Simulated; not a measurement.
In the unnamed program at the PBE level (PAW), CdSe in the zinc blende structure (F-43m) relaxes to a = 6.196 Å. Se has 4 nearest neighbours from 2.68 Å (tetrahedral); Cd has 4 nearest neighbours from 2.68 Å (tetrahedral). Its formation energy from the elements is -0.63 eV/atom, with no fitted shifts.

The Kohn–Sham gap is 0.49 eV (direct). The valence maximum lies at Γ and the conduction minimum at Γ. HSE06 on the same cell gives 1.41 eV. Gap from PBE with spin–orbit coupling: 0.37 eV. Electrons at the band edge weigh 0.052 mₑ (isotropic).

An equation-of-state fit gives a bulk modulus of 44.7 GPa. The relaxed-ion elastic constants in GPa are C11 = 56.5, C12 = 38.9, C44 = 21.7. The elastic constants imply a Debye temperature near 182 K. Perturbation theory gives ε∞ = 8.09. Letting the ions move raises it to ε0 = 12.1. Born charges are Se -2.32, Cd +2.32 e. The phonon dispersion is stable (no imaginary branch). Without the LO–TO term the highest mode at Γ lies at 154 cm⁻¹. Bader charges are Se -0.72, Cd +0.72 e.

Measured, for comparison: gap (eV) 1.77 [0 K or low temperature; as given in arXiv:1206.3780] against 0.49 (0.37 with spin–orbit coupling); HSE06 1.41; a (Å) 6.077 [room temperature; as given in arXiv:1206.3780] against 6.196. The calculation is for a static lattice.

The cell was relaxed with PBE under the symmetry of its start. The references are the lowest solids computed at this level, not always the standard phases. Spin–orbit coupling is left out wherever it is not named.

Potentials: the later of the program's two PAW sets.
